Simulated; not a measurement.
A calculation on bcc Ta returned lattice constant a 3.305 Å, bulk modulus 201 GPa, cohesive energy 7.96 eV/atom.

For reference: lattice constant a 3.299 Å (measured, static lattice: zero-point anharmonic expansion removed; as tabulated in Mejia-Rodriguez and Trickey (2018), arXiv:1807.09216); bulk modulus 198 GPa (measured, corrected for temperature and zero-point phonon effects, our sources range from 194 to 203; as tabulated in Levämäki et al. (2014), arXiv:1402.3671).

Problem. Which level of theory produced these numbers?
(A) r²SCAN
(B) PBE-D4
(C) PBEsol-D3(BJ)
(D) PBE-D3(BJ)

Solution. A, r²SCAN

The others give: PBE-D4 3.304 Å, 200 GPa, 8.45 eV/atom; PBE-D3(BJ) 3.285 Å, 206 GPa, 8.80 eV/atom; PBEsol-D3(BJ) 3.246 Å, 221 GPa, 9.71 eV/atom.

Unless a cell is named, each level is at its own relaxed cell (PBE-D3(BJ) 17.73, PBE-D4 18.03, PBEsol-D3(BJ) 17.09, r²SCAN 18.05 Å³/atom).

The program's density-functional and Hartree–Fock values are scalar-relativistic unless marked +SOC, with PAW data made under PBE.
